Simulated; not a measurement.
**CH₄AlCl: a spread of methods and bases**

How do the results and run time of CH₄AlCl respond when the settings are drawn wide?

Program: an electronic-structure code, Gaussian basis. Level of theory: the settings change from run to run. These are calculated values, not measurements.

## (1) The geometry

The structure was relaxed beforehand with PBE0-D4 in a triple-zeta def2 set.

SMILES `[CH3][AlH][Cl]`, 7 atoms, charge 0, spin multiplicity 1.

Atoms are counted from 1 here; the program's logs count them from 0.

Bond lengths: C1–Al2 1.938 Å, C1–H4 1.095 Å, C1–H5 1.091 Å, C1–H6 1.095 Å, Al2–Cl3 2.105 Å, Al2–H7 1.579 Å. Angles: Al2–C1–H4 110.5°, Al2–C1–H5 112.6°, Al2–C1–H6 110.6°, H4–C1–H5 108.2°, H4–C1–H6 106.5°, H5–C1–H6 108.2°, C1–Al2–Cl3 119.4°, C1–Al2–H7 124.6°, Cl3–Al2–H7 116.1°.

## (2) PBE0/aug-cc-pVDZ

Contents of in.yaml:

```yaml
crystal:
  periodic: [false, false, false]
  atoms:
    - {symbol: C, position_ang: [-0.712193, 0.523037, -0.285539]}
    - {symbol: Al, position_ang: [0.857129, -0.506653, 0.197563]}
    - {symbol: Cl, position_ang: [0.695712, -2.008132, 1.663909]}
    - {symbol: H, position_ang: [-0.538844, 1.590278, -0.112359]}
    - {symbol: H, position_ang: [-1.598412, 0.225680, 0.277738]}
    - {symbol: H, position_ang: [-0.932144, 0.413779, -1.352526]}
    - {symbol: H, position_ang: [2.289851, -0.305990, -0.434588]}
basis:
  gaussian: {orbitals: aug-cc-pVDZ}
hamiltonian: {xc: {name: PBE0}}
output: {forces: true}
```

Command:

```console
dft run in.yaml --threads 2 --pin off --events-out ev --progress --plain --max-ram 32768MiB --backend cpu
```

Log:

```text
Functional definition: PBE0
  name "PBE0"
  cite "Adamo & Barone, J. Chem. Phys. 110, 6158 (1999) doi:10.1063/1.478522"
  cite "Perdew, Burke & Ernzerhof, Phys. Rev. Lett. 77, 3865 (1996) doi:10.1103/PhysRevLett.77.3865"
  parent pbe
  parameter a = 0.25
  parameter kappa = 0.804
  parameter beta = 0.06672455060314922
  exchange = (1 - a)*pbe_x(kappa = kappa, mu = beta*pi^2/3) + a*exact_x
  correlation = pbe_c(beta = beta)
1111 factors; integrals over basis functions are off by at most 1.1e-3 eV
mean field evaluation 1: about -20208.3409 eV, gradient 5.3e1 eV
mean field evaluation 2: about -20205.2364 eV, gradient 5.8e1 eV
mean field evaluation 4: about -20215.2699 eV, gradient 1.9e0 eV
mean field evaluation 8: about -20215.3000 eV, gradient 8.6e-2 eV
mean field evaluation 16: about -20215.3001 eV, gradient 2.8e-5 eV
mean field -20215.30005764 eV, -742.8985746957 hartree, gradient 2.8e-5 eV, S^2 0.000000; 0 other end points of the search recorded, 0 dependent functions left out
the calculation of the forces begins
reference -20215.30010676 eV, -742.8985765010 hartree; 20, 20 occupied and 93, 93 virtual orbitals, 1111 factors
Total energy: -20215.30010676 eV, -742.8985765010 hartree
Atom 0 at    -0.712193     0.523037    -0.285539 Å, force     0.020093    -0.031939     0.030157 eV/Å
Atom 1 at     0.857129    -0.506653     0.197563 Å, force     0.115665     0.291926    -0.310997 eV/Å
Atom 2 at     0.695712    -2.008132     1.663909 Å, force    -0.035678    -0.390822     0.379012 eV/Å
Atom 3 at    -0.538844     1.590278    -0.112359 Å, force     0.038700     0.227887     0.035581 eV/Å
Atom 4 at    -1.598412     0.225680     0.277738 Å, force    -0.201152    -0.064963     0.124184 eV/Å
Atom 5 at    -0.932144     0.413779    -1.352526 Å, force    -0.043601    -0.025016    -0.230638 eV/Å
Atom 6 at     2.289851    -0.305990    -0.434588 Å, force     0.105973    -0.007072    -0.027299 eV/Å
Dipole moment:    -0.117916     0.299013    -0.245834 e Å
```

Run time: 3.9 s. Hardware: 2 threads, shared host.

Largest force 0.546 eV/Å, dipole 1.94 D.

## (3) wB97/cc-pVTZ

Options: atoms shaken by 0.15 Å, the search for lower states set to full.

Contents of in.yaml:

```yaml
crystal:
  periodic: [false, false, false]
  atoms:
    - {symbol: C, position_ang: [-0.762654, 0.593535, -0.371701]}
    - {symbol: Al, position_ang: [0.988033, -0.343851, 0.319118]}
    - {symbol: Cl, position_ang: [0.781378, -1.998527, 1.637610]}
    - {symbol: H, position_ang: [-0.627683, 1.550209, -0.065597]}
    - {symbol: H, position_ang: [-1.454414, 0.355712, 0.271731]}
    - {symbol: H, position_ang: [-0.846356, 0.538616, -1.263342]}
    - {symbol: H, position_ang: [2.365039, -0.445110, -0.514524]}
basis:
  gaussian: {orbitals: cc-pVTZ}
hamiltonian: {xc: {name: wB97}}
scf: {lower_state_search: full}
output: {forces: true}
```

The command is unchanged.

Log:

```text
Functional definition: wB97
  name "wB97"
  cite "Chai & Head-Gordon, J. Chem. Phys. 128, 084106 (2008) doi:10.1063/1.2834918"
  cite "Becke, J. Chem. Phys. 107, 8554 (1997) doi:10.1063/1.475007"
  parameter omega = 0.4/bohr
  parameter cx1 = 1.13116
  parameter cx2 = -2.74915
  parameter cx3 = 12.0900
  parameter cx4 = -5.71642
  parameter css1 = -2.55352
  parameter css2 = 11.8926
  parameter css3 = -26.9452
  parameter css4 = 17.0927
  parameter cos1 = 3.99051
  parameter cos2 = -17.0066
  parameter cos3 = 1.07292
  parameter cos4 = 8.88211
  # The coefficients of nought are those of the uniform gas.
  exchange = spin_sum(e_x_unif_sr(omega)*poly(b97_u_x, 1, cx1, cx2, cx3, cx4)) + exact_x_lr(omega)
  correlation = spin_sum(e_c_pw_same_spin*poly(b97_u_same, 1, css1, css2, css3, css4))
      + integral(e_c_pw_opposite_spin*poly(b97_u_opposite, 1, cos1, cos2, cos3, cos4))
950 factors; their error is unknown
303 factors; integrals over basis functions are off by at most 3.4e-5 eV
mean field evaluation 1: about -20218.4001 eV, gradient 4.2e1 eV
mean field evaluation 2: about -20220.6260 eV, gradient 3.0e1 eV
mean field evaluation 4: about -20222.6300 eV, gradient 6.6e-1 eV
mean field evaluation 8: about -20222.6136 eV, gradient 1.6e-1 eV
mean field evaluation 16: about -20222.6137 eV, gradient 4.8e-5 eV
mean field -20222.61368322 eV, -743.1673454785 hartree, gradient 4.8e-5 eV, S^2 0.000000; 0 other end points of the search recorded, 0 dependent functions left out
the calculation of the forces begins
reference -20222.61367270 eV, -743.1673450917 hartree; 20, 20 occupied and 134, 134 virtual orbitals, 950 factors
Total energy: -20222.61367270 eV, -743.1673450917 hartree
Atom 0 at    -0.762654     0.593535    -0.371701 Å, force     6.756144    -0.660734     9.217222 eV/Å
Atom 1 at     0.988033    -0.343851     0.319118 Å, force    -1.183233    -0.467001    -1.501963 eV/Å
Atom 2 at     0.781378    -1.998527     1.637610 Å, force     0.013743     0.411930     0.102394 eV/Å
Atom 3 at    -0.627683     1.550209    -0.065597 Å, force     0.751282     3.602674     0.365653 eV/Å
Atom 4 at    -1.454414     0.355712     0.271731 Å, force    -4.454867    -2.271246     2.735348 eV/Å
Atom 5 at    -0.846356     0.538616    -1.263342 Å, force    -1.604255    -1.021062   -11.368407 eV/Å
Atom 6 at     2.365039    -0.445110    -0.514524 Å, force    -0.278814     0.405438     0.449753 eV/Å
Dipole moment:    -0.036200     0.486384    -0.070028 e Å
```

Run time: 8.6 s. Hardware: 2 threads, shared host.

Largest force 11.526 eV/Å, dipole 2.37 D.

## (4) revPBE/ANO-RCC-VTZP

Set apart from the defaults: finite nuclei, D3(BJ) dispersion, relativity set to none, the search for lower states set to full.

Contents of in.yaml:

```yaml
crystal:
  periodic: [false, false, false]
  atoms:
    - {symbol: C, position_ang: [-0.712193, 0.523037, -0.285539]}
    - {symbol: Al, position_ang: [0.857129, -0.506653, 0.197563]}
    - {symbol: Cl, position_ang: [0.695712, -2.008132, 1.663909]}
    - {symbol: H, position_ang: [-0.538844, 1.590278, -0.112359]}
    - {symbol: H, position_ang: [-1.598412, 0.225680, 0.277738]}
    - {symbol: H, position_ang: [-0.932144, 0.413779, -1.352526]}
    - {symbol: H, position_ang: [2.289851, -0.305990, -0.434588]}
basis:
  gaussian: {orbitals: ANO-RCC-VTZP, nuclear_model: gaussian}
hamiltonian: {xc: {name: revPBE}, dispersion: d3bj, pseudopotentials: {relativity: none}}
scf: {lower_state_search: full}
output: {forces: true}
```

Launched as before.

Log:

```text
Functional definition: revPBE
  name "revPBE"
  cite "Zhang & Yang, Phys. Rev. Lett. 80, 890 (1998) doi:10.1103/PhysRevLett.80.890"
  cite "Perdew, Burke & Ernzerhof, Phys. Rev. Lett. 77, 3865 (1996) doi:10.1103/PhysRevLett.77.3865"
  parameter kappa = 1.245
  parameter beta = 0.06672455060314922
  exchange = pbe_x(kappa = kappa, mu = beta*pi^2/3)
  correlation = pbe_c(beta = beta)
1139 factors; their error is unknown
mean field evaluation 1: about -20199.1238 eV, gradient 6.3e1 eV
mean field evaluation 2: about -20184.0163 eV, gradient 8.6e1 eV
mean field evaluation 4: about -20208.4891 eV, gradient 5.9e0 eV
mean field evaluation 8: about -20208.5773 eV, gradient 1.3e-1 eV
mean field evaluation 16: about -20208.5555 eV, gradient 2.3e-4 eV
mean field -20208.55546598 eV, -742.6507155237 hartree, gradient 1.1e-5 eV, S^2 0.000000; 0 other end points of the search recorded, 0 dependent functions left out
the calculation of the forces begins
reference -20208.55554423 eV, -742.6507183995 hartree; 20, 20 occupied and 134, 134 virtual orbitals, 1139 factors
WARN: the results are in doubt because the basis set is contracted for relativity, which is off
Total energy: -20208.83202711 eV, -742.6608789579 hartree
Atom 0 at    -0.712193     0.523037    -0.285539 Å, force    -0.021192     0.008361     0.004696 eV/Å
Atom 1 at     0.857129    -0.506653     0.197563 Å, force     0.127678     0.087289    -0.122187 eV/Å
Atom 2 at     0.695712    -2.008132     1.663909 Å, force    -0.029019    -0.266882     0.260187 eV/Å
Atom 3 at    -0.538844     1.590278    -0.112359 Å, force     0.028873     0.232419     0.032556 eV/Å
Atom 4 at    -1.598412     0.225680     0.277738 Å, force    -0.193454    -0.062275     0.119082 eV/Å
Atom 5 at    -0.932144     0.413779    -1.352526 Å, force    -0.052962    -0.018621    -0.231439 eV/Å
Atom 6 at     2.289851    -0.305990    -0.434588 Å, force     0.140077     0.019709    -0.062894 eV/Å
Dipole moment:    -0.124265     0.279598    -0.225547 e Å
In doubt: the basis set is contracted for relativity, which is off
```

It took 6.5 s on 2 threads, shared host.

Largest force 0.374 eV/Å, dipole 1.83 D. The log holds a warning on this run.

## (5) PBEsol/cc-pVTZ

This run has a point charge of -1.00 e beside it, D3(BJ) with three-body dispersion.

Changes to in.yaml since step 4:

```diff
@@ -11,5 +11,3 @@
 basis:
-  gaussian: {orbitals: ANO-RCC-VTZP, nuclear_model: gaussian}
-hamiltonian: {xc: {name: revPBE}, dispersion: d3bj, pseudopotentials: {relativity: none}}
-scf: {lower_state_search: full}
-output: {forces: true}
+  gaussian: {orbitals: cc-pVTZ, point_charges: [{charge: -1.00, position_ang: [5.999, 0.234, 0.337]}]}
+hamiltonian: {xc: {name: PBEsol}, dispersion: d3bjatm}
```

Same command.

Log:

```text
Functional definition: PBEsol
  name "PBEsol"
  cite "Perdew et al., Phys. Rev. Lett. 100, 136406 (2008) doi:10.1103/PhysRevLett.100.136406"
  cite "Perdew, Burke & Ernzerhof, Phys. Rev. Lett. 77, 3865 (1996) doi:10.1103/PhysRevLett.77.3865"
  parent pbesol
  exchange = pbesol_x
  correlation = pbesol_c
950 factors; their error is unknown
mean field evaluation 1: about -20167.8899 eV, gradient 6.4e1 eV
mean field evaluation 2: about -20152.5668 eV, gradient 8.8e1 eV
mean field evaluation 4: about -20177.3107 eV, gradient 6.4e0 eV
mean field evaluation 8: about -20177.4102 eV, gradient 1.1e-1 eV
mean field evaluation 16: about -20177.3886 eV, gradient 1.2e-4 eV
mean field -20177.38859058 eV, -741.5053539787 hartree, gradient 2.7e-5 eV, S^2 0.000000; 0 other end points of the search recorded, 0 dependent functions left out
reference -20177.38863236 eV, -741.5053555140 hartree; 20, 20 occupied and 134, 134 virtual orbitals, 950 factors
Total energy: -20177.43752455 eV, -741.5071522690 hartree
```

Wall time 3.3 s (2 threads, shared host).

## (6) wB97X-V/def2-SVP

Options: density fitting with def2-universal-jkfit.

Changes to in.yaml since step 5:

```diff
@@ -11,3 +11,4 @@
 basis:
-  gaussian: {orbitals: cc-pVTZ, point_charges: [{charge: -1.00, position_ang: [5.999, 0.234, 0.337]}]}
-hamiltonian: {xc: {name: PBEsol}, dispersion: d3bjatm}
+  gaussian: {orbitals: def2-SVP, fitting: {mean_field: def2-universal-jkfit}}
+hamiltonian: {xc: {name: wB97X-V}}
+output: {forces: true}
```

Same command.

Log:

```text
Functional definition: wB97X-V
  name "wB97X-V"
  cite "Mardirossian & Head-Gordon, Phys. Chem. Chem. Phys. 16, 9904 (2014) doi:10.1039/C3CP54374A"
  cite "Becke, J. Chem. Phys. 107, 8554 (1997) doi:10.1063/1.475007"
  cite "Vydrov & Van Voorhis, J. Chem. Phys. 133, 244103 (2010) doi:10.1063/1.3521275"
  parameter omega = 0.3/bohr
  parameter cx = 0.167
  parameter cx1 = 0.603
  parameter cx2 = 1.194
  parameter css0 = 0.556
  parameter css1 = -0.257
  parameter cos0 = 1.219
  parameter cos1 = -1.850
  parameter b = 6.0
  parameter c = 0.01
  exchange = spin_sum(e_x_unif_sr(omega)*poly(b97_u_x, 1 - cx, cx1, cx2)) + cx*exact_x_sr(omega) + exact_x_lr(omega)
  correlation = spin_sum(e_c_pw_same_spin*poly(b97_u_same, css0, css1))
      + integral(e_c_pw_opposite_spin*poly(b97_u_opposite, cos0, cos1)) + vv10(b, c)
403 factors; integrals over basis functions are off by at most 3.9e-1 eV
403 factors; integrals over basis functions are off by at most 4.3e-7 eV
mean field evaluation 1: about -20211.2173 eV, gradient 3.1e1 eV
mean field evaluation 2: about -20212.5555 eV, gradient 2.1e1 eV
mean field evaluation 4: about -20213.6957 eV, gradient 6.2e-1 eV
mean field evaluation 8: about -20213.7018 eV, gradient 4.4e-3 eV
mean field -20213.70180680 eV, -742.8398400605 hartree, gradient 1.2e-5 eV, S^2 0.000000; 0 other end points of the search recorded, 0 dependent functions left out
the calculation of the forces begins
reference -20213.70180511 eV, -742.8398399985 hartree; 20, 20 occupied and 50, 50 virtual orbitals, 403 factors
Total energy: -20213.70180511 eV, -742.8398399985 hartree
Atom 0 at    -0.712193     0.523037    -0.285539 Å, force     0.261757    -0.152331     0.068793 eV/Å
Atom 1 at     0.857129    -0.506653     0.197563 Å, force     0.082536     0.015966    -0.040328 eV/Å
Atom 2 at     0.695712    -2.008132     1.663909 Å, force    -0.005295    -0.079726     0.076219 eV/Å
Atom 3 at    -0.538844     1.590278    -0.112359 Å, force     0.040772     0.336632     0.053217 eV/Å
Atom 4 at    -1.598412     0.225680     0.277738 Å, force    -0.311048    -0.090797     0.183357 eV/Å
Atom 5 at    -0.932144     0.413779    -1.352526 Å, force    -0.080144    -0.031463    -0.334865 eV/Å
Atom 6 at     2.289851    -0.305990    -0.434588 Å, force     0.011422     0.001718    -0.006392 eV/Å
Dipole moment:    -0.115321     0.282869    -0.231503 e Å
```

Wall time 3.6 s (2 threads, shared host).

Largest force 0.372 eV/Å, dipole 1.84 D.

(Part 1 of 2 ends here.)
